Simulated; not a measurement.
# SiNH₅ (singlet): HSE06, B2PLYP, RKS PBE0 over a scan of the distance N1–H4 along a hydrogen transfer, cc-pVDZ, part 2 of 3

Gaussian basis; cc-pVDZ, all electrons in the functionals, frozen cores in the correlation of double hybrids and RPA. The steps go on from the part before.

**10. HSE06, 1.393 Å**

File in.yaml:

```yaml
crystal:
  periodic: [false, false, false]
  atoms:
    - {symbol: N, position_ang: [-1.852590, 0.025300, -0.018825]}
    - {symbol: H, position_ang: [-2.149869, 0.993134, -0.018825]}
    - {symbol: H, position_ang: [-2.149869, -0.376999, 0.861435]}
    - {symbol: H, position_ang: [-0.459590, 0.025300, -0.018825]}
    - {symbol: Si, position_ang: [0.980410, 0.025300, -0.018825]}
    - {symbol: H, position_ang: [1.592591, -0.848984, 1.071187]}
    - {symbol: H, position_ang: [1.592591, -0.848984, -1.108837]}
basis:
  gaussian: {orbitals: cc-pVDZ}
magnetization: {spin_polarized: true, initial_magnetization: 0}
hamiltonian: {xc: {name: HSE06}}
```

On the command line:

```sh
dft run in.yaml --threads 1 --pin off --events-out ev --progress --plain --max-ram 2393MiB
```

Standard output, cut to the lines that bear on the results:

```text
Functional definition: HSE06
  name "HSE06"
  cite "Heyd, Scuseria & Ernzerhof, J. Chem. Phys. 118, 8207 (2003) doi:10.1063/1.1564060"
  cite "Krukau, Vydrov, Izmaylov & Scuseria, J. Chem. Phys. 125, 224106 (2006) doi:10.1063/1.2404663"
  cite "Heyd & Scuseria, J. Chem. Phys. 120, 7274 (2004) doi:10.1063/1.1668634"
  cite "Ernzerhof & Perdew, J. Chem. Phys. 109, 3313 (1998) doi:10.1063/1.476928"
[...]
534 factors; integrals over basis functions are off by at most 1.3e-3 eV
62 factors; integrals over basis functions are off by at most 1.0e-6 eV
[...]
mean field -9439.31121899 eV, -346.8882891031 hartree, gradient 2.4e-5 eV, S^2 0.649605; 3 other end points of the search recorded, 0 dependent functions left out
reference -9439.31125343 eV, -346.8882903687 hartree; 13, 13 occupied and 44, 44 virtual orbitals, 534 factors
Total energy: -9439.31125343 eV, -346.8882903687 hartree
```

Wall time 5.5 s (1 thread of Arm Neoverse V2, shared host).

From the report: ⟨S²⟩ of the determinant 0.650 (pure singlet: 0.00). The determinant is far from a pure spin state, so its energy mixes those of several spin states (harmless only where they are near-degenerate, as at dissociation).

From 1.012 Å: +30.6 kcal/mol.

**11. B2PLYP, 0.942 Å**

File in.yaml:

```yaml
crystal:
  periodic: [false, false, false]
  atoms:
    - {symbol: N, position_ang: [-1.842945, 0.025300, -0.018825]}
    - {symbol: H, position_ang: [-2.140225, 0.993134, -0.018825]}
    - {symbol: H, position_ang: [-2.140224, -0.376999, 0.861435]}
    - {symbol: H, position_ang: [-0.900945, 0.025300, -0.018825]}
    - {symbol: Si, position_ang: [0.990055, 0.025300, -0.018825]}
    - {symbol: H, position_ang: [1.602236, -0.848984, 1.071187]}
    - {symbol: H, position_ang: [1.602235, -0.848984, -1.108837]}
basis:
  gaussian: {orbitals: cc-pVDZ}
magnetization: {spin_polarized: true, initial_magnetization: 0}
hamiltonian: {xc: {name: B2PLYP}}
correlation: {electrons: outside_noble_gas}
```

Launched as before.

Standard output, cut to the lines that bear on the results:

```text
Functional definition: B2PLYP
  name "B2PLYP"
  cite "Grimme, J. Chem. Phys. 124, 034108 (2006) doi:10.1063/1.2148954"
  cite "Becke, Phys. Rev. A 38, 3098 (1988) doi:10.1103/PhysRevA.38.3098"
  cite "Lee, Yang & Parr, Phys. Rev. B 37, 785 (1988) doi:10.1103/PhysRevB.37.785"
[...]
533 factors; integrals over basis functions are off by at most 1.3e-3 eV
[...]
mean field -9438.22753923 eV, -346.8484646063 hartree, gradient 5.7e-6 eV, S^2 0.000000; 2 other end points of the search recorded, 0 dependent functions left out
6 core orbitals not correlated: weight in the atoms' cores, before any rotation towards them, 1.000 or more for the frozen orbitals, at most 0.000 for the correlated occupied ones
reference -9438.22768778 eV, -346.8484700655 hartree; 7, 7 occupied and 44, 44 virtual orbitals, 533 factors
second order -9.42841174 eV of doubles, -0.00000000 eV of singles
Total energy: -9440.77335895 eV, -346.9420217555 hartree
```

Wall time 3.2 s (1 thread of Arm Neoverse V2, shared host).

From the report: ⟨S²⟩ of the determinant 0.000 (pure singlet: 0.00).

**12. B2PLYP, 1.012 Å**

File in.yaml:

```yaml
crystal:
  periodic: [false, false, false]
  atoms:
    - {symbol: N, position_ang: [-1.844452, 0.025300, -0.018825]}
    - {symbol: H, position_ang: [-2.141731, 0.993134, -0.018825]}
    - {symbol: H, position_ang: [-2.141731, -0.376999, 0.861435]}
    - {symbol: H, position_ang: [-0.831991, 0.025300, -0.018825]}
    - {symbol: Si, position_ang: [0.988548, 0.025300, -0.018825]}
    - {symbol: H, position_ang: [1.600729, -0.848984, 1.071187]}
    - {symbol: H, position_ang: [1.600729, -0.848984, -1.108837]}
basis:
  gaussian: {orbitals: cc-pVDZ}
magnetization: {spin_polarized: true, initial_magnetization: 0}
hamiltonian: {xc: {name: B2PLYP}}
correlation: {electrons: outside_noble_gas}
```

Launched as before.

Standard output, cut to the lines that bear on the results:

```text
Functional definition: B2PLYP
  name "B2PLYP"
  cite "Grimme, J. Chem. Phys. 124, 034108 (2006) doi:10.1063/1.2148954"
  cite "Becke, Phys. Rev. A 38, 3098 (1988) doi:10.1103/PhysRevA.38.3098"
  cite "Lee, Yang & Parr, Phys. Rev. B 37, 785 (1988) doi:10.1103/PhysRevB.37.785"
[...]
533 factors; integrals over basis functions are off by at most 1.3e-3 eV
[...]
mean field -9438.30237281 eV, -346.8512146898 hartree, gradient 9.1e-6 eV, S^2 0.000000; 2 other end points of the search recorded, 0 dependent functions left out
6 core orbitals not correlated: weight in the atoms' cores, before any rotation towards them, 1.000 or more for the frozen orbitals, at most 0.000 for the correlated occupied ones
reference -9438.30252128 eV, -346.8512201460 hartree; 7, 7 occupied and 44, 44 virtual orbitals, 533 factors
second order -9.56874363 eV of doubles, -0.00000000 eV of singles
Total energy: -9440.88608206 eV, -346.9461642534 hartree
```

Run time: 3.9 s. Hardware: 1 thread of Arm Neoverse V2, shared host.

From the report: ⟨S²⟩ of the determinant 0.000 (pure singlet: 0.00).

**13. B2PLYP, 1.067 Å**

File in.yaml:

```yaml
crystal:
  periodic: [false, false, false]
  atoms:
    - {symbol: N, position_ang: [-1.845618, 0.025300, -0.018825]}
    - {symbol: H, position_ang: [-2.142898, 0.993134, -0.018825]}
    - {symbol: H, position_ang: [-2.142897, -0.376999, 0.861435]}
    - {symbol: H, position_ang: [-0.778618, 0.025300, -0.018825]}
    - {symbol: Si, position_ang: [0.987382, 0.025300, -0.018825]}
    - {symbol: H, position_ang: [1.599562, -0.848984, 1.071187]}
    - {symbol: H, position_ang: [1.599562, -0.848984, -1.108837]}
basis:
  gaussian: {orbitals: cc-pVDZ}
magnetization: {spin_polarized: true, initial_magnetization: 0}
hamiltonian: {xc: {name: B2PLYP}}
correlation: {electrons: outside_noble_gas}
```

The command is unchanged.

Standard output, cut to the lines that bear on the results:

```text
Functional definition: B2PLYP
  name "B2PLYP"
  cite "Grimme, J. Chem. Phys. 124, 034108 (2006) doi:10.1063/1.2148954"
  cite "Becke, Phys. Rev. A 38, 3098 (1988) doi:10.1103/PhysRevA.38.3098"
  cite "Lee, Yang & Parr, Phys. Rev. B 37, 785 (1988) doi:10.1103/PhysRevB.37.785"
[...]
532 factors; integrals over basis functions are off by at most 1.4e-3 eV
[...]
mean field -9438.20117581 eV, -346.8474957685 hartree, gradient 2.6e-6 eV, S^2 0.038589; 3 other end points of the search recorded, 0 dependent functions left out
6 core orbitals not correlated: weight in the atoms' cores, before any rotation towards them, 1.000 or more for the frozen orbitals, at most 0.000 for the correlated occupied ones
reference -9438.20132431 eV, -346.8475012259 hartree; 7, 7 occupied and 44, 44 virtual orbitals, 532 factors
second order -9.65228983 eV of doubles, -0.00000000 eV of singles
Total energy: -9440.80744257 eV, -346.9432743052 hartree
```

It took 5.5 s on 1 thread of Arm Neoverse V2, shared host.

From the report: ⟨S²⟩ of the determinant 0.039 (pure singlet: 0.00).

From 1.012 Å: +1.8 kcal/mol.

**14. B2PLYP, 1.121 Å**

File in.yaml:

```yaml
crystal:
  periodic: [false, false, false]
  atoms:
    - {symbol: N, position_ang: [-1.846773, 0.025300, -0.018825]}
    - {symbol: H, position_ang: [-2.144053, 0.993134, -0.018825]}
    - {symbol: H, position_ang: [-2.144052, -0.376999, 0.861435]}
    - {symbol: H, position_ang: [-0.725773, 0.025300, -0.018825]}
    - {symbol: Si, position_ang: [0.986227, 0.025300, -0.018825]}
    - {symbol: H, position_ang: [1.598408, -0.848984, 1.071187]}
    - {symbol: H, position_ang: [1.598407, -0.848984, -1.108837]}
basis:
  gaussian: {orbitals: cc-pVDZ}
magnetization: {spin_polarized: true, initial_magnetization: 0}
hamiltonian: {xc: {name: B2PLYP}}
correlation: {electrons: outside_noble_gas}
```

Launched as before.

Standard output, cut to the lines that bear on the results:

```text
Functional definition: B2PLYP
  name "B2PLYP"
  cite "Grimme, J. Chem. Phys. 124, 034108 (2006) doi:10.1063/1.2148954"
  cite "Becke, Phys. Rev. A 38, 3098 (1988) doi:10.1103/PhysRevA.38.3098"
  cite "Lee, Yang & Parr, Phys. Rev. B 37, 785 (1988) doi:10.1103/PhysRevB.37.785"
[...]
534 factors; integrals over basis functions are off by at most 1.3e-3 eV
[...]
mean field -9438.01648530 eV, -346.8407085175 hartree, gradient 3.3e-6 eV, S^2 0.131974; 4 other end points of the search recorded, 0 dependent functions left out
6 core orbitals not correlated: weight in the atoms' cores, before any rotation towards them, 1.000 or more for the frozen orbitals, at most 0.000 for the correlated occupied ones
reference -9438.01663393 eV, -346.8407139796 hartree; 7, 7 occupied and 44, 44 virtual orbitals, 534 factors
second order -9.68449578 eV of doubles, -0.00000000 eV of singles
Total energy: -9440.63144779 eV, -346.9368066166 hartree
```

Run time: 4.6 s. Hardware: 1 thread of Arm Neoverse V2, shared host.

From the report: ⟨S²⟩ of the determinant 0.132 (pure singlet: 0.00).

From 1.012 Å: +5.9 kcal/mol.

**15. B2PLYP, 1.176 Å**

File in.yaml:

```yaml
crystal:
  periodic: [false, false, false]
  atoms:
    - {symbol: N, position_ang: [-1.847949, 0.025300, -0.018825]}
    - {symbol: H, position_ang: [-2.145229, 0.993134, -0.018825]}
    - {symbol: H, position_ang: [-2.145228, -0.376999, 0.861435]}
    - {symbol: H, position_ang: [-0.671949, 0.025300, -0.018825]}
    - {symbol: Si, position_ang: [0.985051, 0.025300, -0.018825]}
    - {symbol: H, position_ang: [1.597231, -0.848984, 1.071187]}
    - {symbol: H, position_ang: [1.597231, -0.848984, -1.108837]}
basis:
  gaussian: {orbitals: cc-pVDZ}
magnetization: {spin_polarized: true, initial_magnetization: 0}
hamiltonian: {xc: {name: B2PLYP}}
correlation: {electrons: outside_noble_gas}
```

Same command.

Standard output, cut to the lines that bear on the results:

```text
Functional definition: B2PLYP
  name "B2PLYP"
  cite "Grimme, J. Chem. Phys. 124, 034108 (2006) doi:10.1063/1.2148954"
  cite "Becke, Phys. Rev. A 38, 3098 (1988) doi:10.1103/PhysRevA.38.3098"
  cite "Lee, Yang & Parr, Phys. Rev. B 37, 785 (1988) doi:10.1103/PhysRevB.37.785"
[...]
534 factors; integrals over basis functions are off by at most 1.3e-3 eV
[...]
mean field -9437.78309433 eV, -346.8321315573 hartree, gradient 1.5e-6 eV, S^2 0.264957; 5 other end points of the search recorded, 0 dependent functions left out
6 core orbitals not correlated: weight in the atoms' cores, before any rotation towards them, 1.000 or more for the frozen orbitals, at most 0.000 for the correlated occupied ones
reference -9437.78324286 eV, -346.8321370158 hartree; 7, 7 occupied and 44, 44 virtual orbitals, 534 factors
second order -9.66399361 eV of doubles, -0.00000000 eV of singles
Total energy: -9440.39252113 eV, -346.9280262237 hartree
```

Wall time 4.5 s (1 thread of Arm Neoverse V2, shared host).

From the report: ⟨S²⟩ of the determinant 0.265 (pure singlet: 0.00).

From 1.012 Å: +11.4 kcal/mol.

**16. B2PLYP, 1.230 Å**

File in.yaml:

```yaml
crystal:
  periodic: [false, false, false]
  atoms:
    - {symbol: N, position_ang: [-1.849104, 0.025300, -0.018825]}
    - {symbol: H, position_ang: [-2.146384, 0.993134, -0.018825]}
    - {symbol: H, position_ang: [-2.146383, -0.376999, 0.861435]}
    - {symbol: H, position_ang: [-0.619104, 0.025300, -0.018825]}
    - {symbol: Si, position_ang: [0.983896, 0.025300, -0.018825]}
    - {symbol: H, position_ang: [1.596076, -0.848984, 1.071187]}
    - {symbol: H, position_ang: [1.596076, -0.848984, -1.108837]}
basis:
  gaussian: {orbitals: cc-pVDZ}
magnetization: {spin_polarized: true, initial_magnetization: 0}
hamiltonian: {xc: {name: B2PLYP}}
correlation: {electrons: outside_noble_gas}
```

Launched as before.

Standard output, cut to the lines that bear on the results:

```text
Functional definition: B2PLYP
  name "B2PLYP"
  cite "Grimme, J. Chem. Phys. 124, 034108 (2006) doi:10.1063/1.2148954"
  cite "Becke, Phys. Rev. A 38, 3098 (1988) doi:10.1103/PhysRevA.38.3098"
  cite "Lee, Yang & Parr, Phys. Rev. B 37, 785 (1988) doi:10.1103/PhysRevB.37.785"
[...]
534 factors; integrals over basis functions are off by at most 1.3e-3 eV
[...]
mean field -9437.54564738 eV, -346.8234055431 hartree, gradient 2.9e-6 eV, S^2 0.419181; 5 other end points of the search recorded, 0 dependent functions left out
6 core orbitals not correlated: weight in the atoms' cores, before any rotation towards them, 1.000 or more for the frozen orbitals, at most 0.000 for the correlated occupied ones
reference -9437.54579582 eV, -346.8234109981 hartree; 7, 7 occupied and 44, 44 virtual orbitals, 534 factors
second order -9.57412510 eV of doubles, -0.00000000 eV of singles
Total energy: -9440.13080960 eV, -346.9184085023 hartree
```

It took 4 s on 1 thread of Arm Neoverse V2, shared host.

From the report: ⟨S²⟩ of the determinant 0.419 (pure singlet: 0.00).

From 1.012 Å: +17.4 kcal/mol.

**17. B2PLYP, 1.284 Å**

File in.yaml:

```yaml
crystal:
  periodic: [false, false, false]
  atoms:
    - {symbol: N, position_ang: [-1.850259, 0.025300, -0.018825]}
    - {symbol: H, position_ang: [-2.147538, 0.993134, -0.018825]}
    - {symbol: H, position_ang: [-2.147538, -0.376999, 0.861435]}
    - {symbol: H, position_ang: [-0.566259, 0.025300, -0.018825]}
    - {symbol: Si, position_ang: [0.982741, 0.025300, -0.018825]}
    - {symbol: H, position_ang: [1.594922, -0.848984, 1.071187]}
    - {symbol: H, position_ang: [1.594922, -0.848984, -1.108837]}
basis:
  gaussian: {orbitals: cc-pVDZ}
magnetization: {spin_polarized: true, initial_magnetization: 0}
hamiltonian: {xc: {name: B2PLYP}}
correlation: {electrons: outside_noble_gas}
```

The command is unchanged.

Standard output, cut to the lines that bear on the results:

```text
Functional definition: B2PLYP
  name "B2PLYP"
  cite "Grimme, J. Chem. Phys. 124, 034108 (2006) doi:10.1063/1.2148954"
  cite "Becke, Phys. Rev. A 38, 3098 (1988) doi:10.1103/PhysRevA.38.3098"
  cite "Lee, Yang & Parr, Phys. Rev. B 37, 785 (1988) doi:10.1103/PhysRevB.37.785"
[...]
534 factors; integrals over basis functions are off by at most 1.3e-3 eV
[...]
mean field -9437.32688903 eV, -346.8153663221 hartree, gradient 2.8e-6 eV, S^2 0.569899; 4 other end points of the search recorded, 0 dependent functions left out
6 core orbitals not correlated: weight in the atoms' cores, before any rotation towards them, 1.000 or more for the frozen orbitals, at most 0.000 for the correlated occupied ones
reference -9437.32703748 eV, -346.8153717773 hartree; 7, 7 occupied and 44, 44 virtual orbitals, 534 factors
second order -9.41915919 eV of doubles, -0.00000000 eV of singles
Total energy: -9439.87021046 eV, -346.9088316605 hartree
```

It took 4.7 s on 1 thread of Arm Neoverse V2, shared host.

From the report: ⟨S²⟩ of the determinant 0.570 (pure singlet: 0.00). The determinant is far from a pure spin state, so its energy mixes those of several spin states (harmless only where they are near-degenerate, as at dissociation).

From 1.012 Å: +23.4 kcal/mol.

**18. B2PLYP, 1.339 Å**

File in.yaml:

```yaml
crystal:
  periodic: [false, false, false]
  atoms:
    - {symbol: N, position_ang: [-1.851435, 0.025300, -0.018825]}
    - {symbol: H, position_ang: [-2.148715, 0.993134, -0.018825]}
    - {symbol: H, position_ang: [-2.148714, -0.376999, 0.861435]}
    - {symbol: H, position_ang: [-0.512435, 0.025300, -0.018825]}
    - {symbol: Si, position_ang: [0.981565, 0.025300, -0.018825]}
    - {symbol: H, position_ang: [1.593745, -0.848984, 1.071187]}
    - {symbol: H, position_ang: [1.593745, -0.848984, -1.108837]}
basis:
  gaussian: {orbitals: cc-pVDZ}
magnetization: {spin_polarized: true, initial_magnetization: 0}
hamiltonian: {xc: {name: B2PLYP}}
correlation: {electrons: outside_noble_gas}
```

Launched as before.

Standard output, cut to the lines that bear on the results:

```text
Functional definition: B2PLYP
  name "B2PLYP"
  cite "Grimme, J. Chem. Phys. 124, 034108 (2006) doi:10.1063/1.2148954"
  cite "Becke, Phys. Rev. A 38, 3098 (1988) doi:10.1103/PhysRevA.38.3098"
  cite "Lee, Yang & Parr, Phys. Rev. B 37, 785 (1988) doi:10.1103/PhysRevB.37.785"
[...]
534 factors; integrals over basis functions are off by at most 1.3e-3 eV
[...]
mean field -9437.13283749 eV, -346.8082350595 hartree, gradient 5.3e-6 eV, S^2 0.696680; 5 other end points of the search recorded, 0 dependent functions left out
6 core orbitals not correlated: weight in the atoms' cores, before any rotation towards them, 1.000 or more for the frozen orbitals, at most 0.000 for the correlated occupied ones
reference -9437.13298590 eV, -346.8082405134 hartree; 7, 7 occupied and 44, 44 virtual orbitals, 534 factors
second order -9.22326844 eV of doubles, -0.00000000 eV of singles
Total energy: -9439.62326838 eV, -346.8997567065 hartree
```

It took 4.8 s on 1 thread of Arm Neoverse V2, shared host.

From the report: ⟨S²⟩ of the determinant 0.697 (pure singlet: 0.00). The determinant is far from a pure spin state, so its energy mixes those of several spin states (harmless only where they are near-degenerate, as at dissociation).

From 1.012 Å: +29.1 kcal/mol.

(Continued in part 3 of 3.)
